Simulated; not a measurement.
Computed properties of GaNi

GaNi:
```xyz
2
Lattice="2.8734 0.0000 0.0000 0.0000 2.8734 0.0000 0.0000 0.0000 2.8723" Properties=species:S:1:pos:R:3 pbc="T T T"
Ga     1.4367     1.4367     1.4362
Ni     0.0000     0.0000     0.0000
```

Space group Pm-3m (No. 221), CsCl type; conventional cell a = 2.873 Å, b = 2.873 Å, c = 2.873 Å, α = 90.00°, β = 90.00°, γ = 90.00°.

Method: DFT-PBEsol with PAW potentials. The cell and atoms are relaxed at this level. Other levels are named where they apply.

Cell and energy:

```json
{
 "volume_per_atom": "11.86 Å³",
 "density": "8.99 g/cm³",
 "Formation energy from the elements (no fitted shifts)": "-0.41 eV/atom"
}
```

Electronic structure:

```json
{
 "electronic_character": "metallic (no gap)",
 "Density of states at the Fermi level": "0.43 states/eV per atom (mean over ±0.08 eV)",
 "Gap with spin–orbit coupling": "none (metallic)"
}
```

Magnetism:

```json
{
  "magnetic_order": "non-magnetic (starting moments vanished)"
}
```

Mechanics:

```json
{
  "Bulk modulus (Birch–Murnaghan fit)": "1760 kbar",
  "Pressure derivative B′": "4.8",
  "mechanical_stability": "stable (all eigenvalues of C positive)",
  "hill_bulk_and_shear_moduli": "176 and 47.7 GPa",
  "Young's modulus": "131 GPa",
  "Poisson's ratio": "0.38",
  "debye_temperature_from_the_elastic_constants": "339 K"
}
```

Phonons:

```json
{
 "highest_zone_centre_frequency": "6.39 THz",
 "zone_centre_stability": "no imaginary mode at Γ"
}
```

Measured values beside these (the calculation is for a static lattice, so differences also hold thermal and zero-point effects unless the basis says static lattice):

| quantity | measured | PBEsol | basis and source |
|---|---|---|---|
| ΔH_f (eV/atom) | -0.47 | -0.41 | room temperature; 298 K; as given in Amanda Wang, Ryan Kingsbury, Matthew McDermott et al., Scientific Reports (2021), doi:10.1038/s41598-021-94550-5 |

A made-up cell: these elements were put on the sites of a structure type; the Crystallography Open Database files this formula in space group No. 221, but the cells were not matched. Whether it is the stable phase at ambient conditions was not checked. Symmetry was held in the PBEsol relaxation. The workflow began spin-polarised and lost its moments. As this level gives no gap, shear constants depend on the k-mesh and smearing (Fermi–Dirac, 0.1 eV here). As this level gives no gap, phonon frequencies hold no LO–TO term and depend on the k-mesh and smearing (Fermi–Dirac, 0.1 eV here). Point labels and valley counts follow the cell and symmetry of the run, lower than the named group. The references are the lowest solids computed at this level, not always the standard phases. Scalar-relativistic: spin–orbit coupling is off unless named, which matters more the heavier the elements.

Potentials: the earlier of the program's two PAW sets. The files were generated under PBE; for other functionals the program regenerates the frozen cores, and for LDA and PBEsol the local potential too.
